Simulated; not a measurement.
# C4H4: a short trajectory

What does C4H4 do in its first 15 fs with a Langevin thermostat, with the temperature set to 700 K?

The runs use an electronic-structure code, Gaussian basis; PBE/def2-SVP with D4 dispersion.

### 1 Structure used throughout

The geometry comes from an earlier relaxation with PBE0-D4 in a triple-zeta def2 set; it is a stationary point, not always the lowest conformer.

SMILES `C=C1C=C1`, 8 atoms, charge 0, spin multiplicity 1.

Atoms are counted from 1 here; the program's logs count them from 0.

Bond lengths: C1–C2 1.324 Å, C1–H5 1.082 Å, C1–H6 1.082 Å, C2–C3 1.432 Å, C2–C4 1.432 Å, C3–C4 1.313 Å, C3–H7 1.078 Å, C4–H8 1.078 Å. Angles: C2–C1–H5 120.8°, C2–C1–H6 120.8°, H5–C1–H6 118.3°, C1–C2–C3 152.7°, C1–C2–C4 152.7°, C3–C2–C4 54.6°, C2–C3–C4 62.7°, C2–C3–H7 149.4°, C4–C3–H7 147.9°, C2–C4–C3 62.7°, C2–C4–H8 149.4°, C3–C4–H8 147.9°.

### 2 Dynamics

in.yaml reads:

```yaml
crystal:
  periodic: [false, false, false]
  atoms:
    - {symbol: C, position_ang: [-0.815148, 1.195354, -0.173405]}
    - {symbol: C, position_ang: [-0.069726, 0.111025, -0.023319]}
    - {symbol: C, position_ang: [1.187892, -0.559248, 0.118989]}
    - {symbol: C, position_ang: [0.105463, -1.302860, 0.122853]}
    - {symbol: H, position_ang: [-1.893130, 1.123281, -0.233539]}
    - {symbol: H, position_ang: [-0.361380, 2.175483, -0.238943]}
    - {symbol: H, position_ang: [2.263084, -0.511127, 0.181217]}
    - {symbol: H, position_ang: [-0.324857, -2.289007, 0.190444]}
basis:
  gaussian: {orbitals: def2-SVP}
magnetization: {spin_polarized: true, initial_magnetization: 0}
hamiltonian: {xc: {name: PBE}, dispersion: d4}
md: {timestep: 0.5 fs, n_steps: 30, ensemble: nvt_langevin, temperature: 700, initial_velocities: maxwell_boltzmann, friction: 0.01, seed: 551}
```

Run with:

```console
$ dft run in.yaml --threads 2 --pin off --events-out ev --progress --plain --max-ram 4352MiB
```

Log:

```text
Functional definition: PBE
  name "PBE"
  cite "Perdew, Burke & Ernzerhof, Phys. Rev. Lett. 77, 3865 (1996) doi:10.1103/PhysRevLett.77.3865"
  parent pbe
  parameter kappa = 0.804
  parameter beta = 0.06672455060314922
  exchange = pbe_x(kappa = kappa, mu = beta*pi^2/3)
  correlation = pbe_c(beta = beta)
864 factors; their error is unknown
mean field evaluation 1: about -4192.7670 eV, gradient 3.8e1 eV
mean field evaluation 2: about -4187.1265 eV, gradient 5.0e1 eV
mean field evaluation 4: about -4201.0352 eV, gradient 3.6e0 eV
mean field evaluation 8: about -4201.1057 eV, gradient 1.8e-1 eV
mean field evaluation 16: about -4201.0559 eV, gradient 1.1e-4 eV
mean field -4201.05594834 eV, -154.3859585234 hartree, gradient 2.9e-5 eV, S^2 0.000000; 0 other end points of the search recorded, 0 dependent functions left out
the calculation of the forces begins
reference -4201.05597518 eV, -154.3859595098 hartree; 14, 14 occupied and 62, 62 virtual orbitals, 864 factors
md step     0: t =     0.00 fs  T =   612.5 K  F+E_penalty+E_count = -4201.18347000 eV  E_kin = 0.633374 eV  (31 SCF iters)
these checks for a lower state are left out or cut short: starts, cluster_reference, orbital_swaps, neighbouring_geometries, increment
864 factors; their error is unknown
mean field -4201.06266572 eV, -154.3862053826 hartree, gradient 1.2e-5 eV, S^2 0.000000; 0 other end points of the search recorded, 0 dependent functions left out
the calculation of the forces begins
reference -4201.06269264 eV, -154.3862063721 hartree; 14, 14 occupied and 62, 62 virtual orbitals, 864 factors
md step     1: t =     0.50 fs  T =   607.3 K  F+E_penalty+E_count = -4201.19016586 eV  E_kin = 0.627984 eV  (34 SCF iters, 3 dispersion substeps)
these checks for a lower state are left out or cut short: starts, cluster_reference, orbital_swaps, neighbouring_geometries, increment
864 factors; their error is unknown
mean field evaluation 32: about -4201.0423 eV, gradient 1.1e-5 eV
mean field -4201.04225579 eV, -154.3854553316 hartree, gradient 1.1e-5 eV, S^2 0.000000; 0 other end points of the search recorded, 0 dependent functions left out
the calculation of the forces begins
reference -4201.04228278 eV, -154.3854563235 hartree; 14, 14 occupied and 62, 62 virtual orbitals, 864 factors
md step     2: t =     1.00 fs  T =   616.3 K  F+E_penalty+E_count = -4201.16973083 eV  E_kin = 0.637254 eV  (34 SCF iters, 3 dispersion substeps)
[... from here on, the SCF cycles and remarks between the steps are left out ...]
md step     3: t =     1.50 fs  T =   584.0 K  F+E_penalty+E_count = -4201.12728038 eV  E_kin = 0.603866 eV  (34 SCF iters, 3 dispersion substeps)
md step     4: t =     2.00 fs  T =   530.9 K  F+E_penalty+E_count = -4201.07291019 eV  E_kin = 0.549029 eV  (34 SCF iters, 3 dispersion substeps)
md step     5: t =     2.50 fs  T =   480.6 K  F+E_penalty+E_count = -4201.02025552 eV  E_kin = 0.497024 eV  (34 SCF iters, 3 dispersion substeps)
md step     6: t =     3.00 fs  T =   424.0 K  F+E_penalty+E_count = -4200.97970628 eV  E_kin = 0.438473 eV  (33 SCF iters, 3 dispersion substeps)
md step     7: t =     3.50 fs  T =   420.5 K  F+E_penalty+E_count = -4200.95463624 eV  E_kin = 0.434839 eV  (34 SCF iters, 3 dispersion substeps)
md step     8: t =     4.00 fs  T =   417.4 K  F+E_penalty+E_count = -4200.94629448 eV  E_kin = 0.431592 eV  (34 SCF iters, 3 dispersion substeps)
md step     9: t =     4.50 fs  T =   427.3 K  F+E_penalty+E_count = -4200.95424137 eV  E_kin = 0.441843 eV  (34 SCF iters, 3 dispersion substeps)
md step    10: t =     5.00 fs  T =   422.6 K  F+E_penalty+E_count = -4200.96786166 eV  E_kin = 0.437036 eV  (35 SCF iters, 3 dispersion substeps)
md step    11: t =     5.50 fs  T =   468.8 K  F+E_penalty+E_count = -4200.97989401 eV  E_kin = 0.484741 eV  (35 SCF iters, 3 dispersion substeps)
md step    12: t =     6.00 fs  T =   492.6 K  F+E_penalty+E_count = -4200.98387484 eV  E_kin = 0.509417 eV  (35 SCF iters, 3 dispersion substeps)
md step    13: t =     6.50 fs  T =   450.4 K  F+E_penalty+E_count = -4200.96990046 eV  E_kin = 0.465733 eV  (35 SCF iters, 3 dispersion substeps)
md step    14: t =     7.00 fs  T =   397.1 K  F+E_penalty+E_count = -4200.93849732 eV  E_kin = 0.410589 eV  (35 SCF iters, 3 dispersion substeps)
md step    15: t =     7.50 fs  T =   384.2 K  F+E_penalty+E_count = -4200.89654867 eV  E_kin = 0.397284 eV  (34 SCF iters, 3 dispersion substeps)
md step    16: t =     8.00 fs  T =   361.9 K  F+E_penalty+E_count = -4200.85656449 eV  E_kin = 0.374224 eV  (35 SCF iters, 3 dispersion substeps)
md step    17: t =     8.50 fs  T =   359.1 K  F+E_penalty+E_count = -4200.83213843 eV  E_kin = 0.371309 eV  (35 SCF iters, 3 dispersion substeps)
md step    18: t =     9.00 fs  T =   381.8 K  F+E_penalty+E_count = -4200.83008552 eV  E_kin = 0.394832 eV  (32 SCF iters, 3 dispersion substeps)
md step    19: t =     9.50 fs  T =   393.3 K  F+E_penalty+E_count = -4200.84272045 eV  E_kin = 0.406738 eV  (33 SCF iters, 3 dispersion substeps)
md step    20: t =    10.00 fs  T =   412.2 K  F+E_penalty+E_count = -4200.85905165 eV  E_kin = 0.426237 eV  (35 SCF iters, 3 dispersion substeps)
md step    21: t =    10.50 fs  T =   447.7 K  F+E_penalty+E_count = -4200.87078081 eV  E_kin = 0.462987 eV  (36 SCF iters, 3 dispersion substeps)
md step    22: t =    11.00 fs  T =   472.5 K  F+E_penalty+E_count = -4200.87072650 eV  E_kin = 0.488601 eV  (36 SCF iters, 3 dispersion substeps)
md step    23: t =    11.50 fs  T =   496.3 K  F+E_penalty+E_count = -4200.86137736 eV  E_kin = 0.513186 eV  (36 SCF iters, 3 dispersion substeps)
md step    24: t =    12.00 fs  T =   504.6 K  F+E_penalty+E_count = -4200.84552153 eV  E_kin = 0.521773 eV  (35 SCF iters, 3 dispersion substeps)
md step    25: t =    12.50 fs  T =   480.5 K  F+E_penalty+E_count = -4200.82756011 eV  E_kin = 0.496903 eV  (36 SCF iters, 3 dispersion substeps)
md step    26: t =    13.00 fs  T =   466.3 K  F+E_penalty+E_count = -4200.81691112 eV  E_kin = 0.482216 eV  (35 SCF iters, 3 dispersion substeps)
md step    27: t =    13.50 fs  T =   446.5 K  F+E_penalty+E_count = -4200.81955325 eV  E_kin = 0.461726 eV  (36 SCF iters, 3 dispersion substeps)
md step    28: t =    14.00 fs  T =   484.6 K  F+E_penalty+E_count = -4200.83269872 eV  E_kin = 0.501096 eV  (35 SCF iters, 3 dispersion substeps)
md step    29: t =    14.50 fs  T =   542.4 K  F+E_penalty+E_count = -4200.86070014 eV  E_kin = 0.560836 eV  (36 SCF iters, 3 dispersion substeps)
these checks for a lower state are left out or cut short: starts, cluster_reference, orbital_swaps, neighbouring_geometries, increment
864 factors; their error is unknown
mean field -4200.77807121 eV, -154.3757467274 hartree, gradient 1.4e-5 eV, S^2 0.000000; 0 other end points of the search recorded, 0 dependent functions left out
the calculation of the forces begins
reference -4200.77809872 eV, -154.3757477384 hartree; 14, 14 occupied and 62, 62 virtual orbitals, 864 factors
864 factors; their error is unknown
mean field evaluation 256: about -4200.8293 eV, gradient 4.8e-1 eV
mean field -4200.77807121 eV, -154.3757467274 hartree, gradient 3.0e-5 eV, S^2 0.000000; 1 other end points of the search recorded, 0 dependent functions left out
the calculation of the forces begins
reference -4200.77809872 eV, -154.3757477384 hartree; 14, 14 occupied and 62, 62 virtual orbitals, 864 factors
md step    30: t =    15.00 fs  T =   636.9 K  F+E_penalty+E_count = -4200.90385993 eV  E_kin = 0.658564 eV  (32 SCF iters, 3 dispersion substeps)
Total energy: -4200.90388744 eV, -154.3803703883 hartree
Atom 0 at    -0.959528     1.156591    -0.138295 Å, force     0.589177    -0.562445     1.391781 eV/Å
Atom 1 at    -0.140432     0.037108     0.007834 Å, force    -1.466783     3.227627    -0.599414 eV/Å
Atom 2 at     1.222467    -0.460535     0.014934 Å, force    -0.089653    -0.634131     0.508191 eV/Å
Atom 3 at     0.190572    -1.339654     0.096579 Å, force     0.455772    -1.186336    -0.040881 eV/Å
Atom 4 at    -2.071936     1.142225     0.101487 Å, force     1.038032    -0.329355    -0.527272 eV/Å
Atom 5 at    -0.497581     2.195135    -0.008616 Å, force    -0.311244    -1.191937    -0.411396 eV/Å
Atom 6 at     2.315021    -0.206786     0.110226 Å, force    -0.874726    -0.414994    -0.254281 eV/Å
Atom 7 at    -0.219794    -2.397638     0.188098 Å, force     0.659426     1.091571    -0.066729 eV/Å
Dipole moment:     0.309048    -0.351023     0.119300 e Å
```

It took 44 s on 2 threads of Arm Neoverse V1, shared host.

### 3 The trajectory

Every 2 steps, with energies from the start:

```tsv
time (fs)	T (K)	potential (meV)	C4–H8 (Å)
0.0	612	0.0	1.078
1.0	616	13.7	1.115
2.0	531	110.6	1.145
3.0	424	203.8	1.157
4.0	417	237.2	1.146
5.0	423	215.6	1.119
6.0	493	199.6	1.084
7.0	397	245.0	1.052
8.0	362	326.9	1.038
9.0	382	353.4	1.048
10.0	412	324.4	1.081
11.0	472	312.7	1.122
12.0	505	337.9	1.157
13.0	466	366.6	1.174
14.0	485	350.8	1.166
15.0	637	279.6	1.138
```

Positions (Å) and forces (eV/Å) at 15.0 fs:

```xyz
8

C    -0.960    1.157   -0.138    0.589   -0.562    1.392
C    -0.140    0.037    0.008   -1.467    3.228   -0.599
C     1.222   -0.461    0.015   -0.090   -0.634    0.508
C     0.191   -1.340    0.097    0.456   -1.186   -0.041
H    -2.072    1.142    0.101    1.038   -0.329   -0.527
H    -0.498    2.195   -0.009   -0.311   -1.192   -0.411
H     2.315   -0.207    0.110   -0.875   -0.415   -0.254
H    -0.220   -2.398    0.188    0.659    1.092   -0.067
```

### 4 Summary of results

| quantity | value |
| --- | --- |
| length | 30 steps of 0.5 fs |
| temperature, first and last frame | 612, 637 K |
| temperature, second half | mean 454 K, from 359 to 637 K |
| swing of the potential | 373 meV |
| range of C4–H8 | 1.038 to 1.174 Å |

What this shows: From 612 K at the start the temperature swings between 359 and 637 K: with 8 atoms it has no steady value yet; starting near a minimum, about half of the kinetic energy flows into the potential. The first value differs from the one set because the log counts other degrees of freedom than the draw of velocities did. C4–H8 swings most, by 0.14 Å; no bond breaks. A run of 15 fs gives no averages.
